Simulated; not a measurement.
# 1T (CdI2-type) ZrSe2: properties by level of theory

Reference values: lattice constant a 3.77 Å (measured, temperature not stated, no zero-point or thermal correction; as tabulated in Björkman (2014), arXiv:1406.2436); lattice parameter c 6.122 Å (measured, temperature not stated, zero-point anharmonic expansion removed (computed with revB86b-DF2); no thermal correction; as tabulated in Björkman (2014), arXiv:1406.2436); band gap 1.18 eV (measured, temperature not stated, not corrected to a static lattice, fundamental, indirect, our sources range from 0.90 to 1.20; as tabulated in Rybak et al. (2022), arXiv:2210.12074).

```json
[
 {"level (code)": "LDA", "lattice constant a (Å)": "3.694", "lattice parameter c (Å)": "5.948", "band gap (eV)": "0.16", "formation enthalpy (eV/atom)": "-1.352"},
 {"level (code)": "HSE06", "lattice constant a (Å)": "3.792", "lattice parameter c (Å)": "6.762", "band gap (eV)": "0.88", "formation enthalpy (eV/atom)": "-1.559"},
 {"level (code)": "PBE0", "lattice constant a (Å)": "3.792", "lattice parameter c (Å)": "6.752", "band gap (eV)": "1.52", "formation enthalpy (eV/atom)": "-1.564"}
]
```

Differences from the reference values (errors of the level alone only where the reference is corrected to a static lattice):

| level | lattice constant a (%) | lattice parameter c (%) |
|---|---|---|
| LDA | -2.02 | -2.84 |
| HSE06 | +0.58 | +10.5 |
| PBE0 | +0.58 | +10.3 |

Nearest: lattice constant a, not ranked (reference at room or unstated temperature); lattice parameter c, not ranked (reference at room or unstated temperature).

Computed values are for a static lattice. Levels without +SOC have no spin–orbit coupling; where heavier elements are present it shifts gaps, mostly down, and can invert bands.  Band gaps are at the measured cell (atoms relaxed with PBEsol); lattice parameters and formation enthalpies are from cells relaxed at each level. Cutoffs and k meshes differ between the levels. The program's density-functional and Hartree–Fock values are scalar-relativistic unless marked +SOC, with PAW data made under PBE.

Caveats: LDA has no dispersion term either, though it tends to give short spacings of layers, chains or molecules (LDA); the formation enthalpies are taken against hcp Zr and trigonal Se, and exact exchange on metallic Zr is sensitive to the k mesh (HSE06, PBE0); the cell comes from a level without a dispersion term, which matters for the spacing of layers, chains or molecules (HSE06, PBE0); the gap is open at the measured cell but closes at the level's own, smaller relaxed cell (LDA). The program's density-functional and Hartree–Fock values are scalar-relativistic unless marked +SOC, with PAW data made under PBE.

Differences are worked out from the printed values.

Computed values are for the static lattice.

The program is an electronic-structure code.
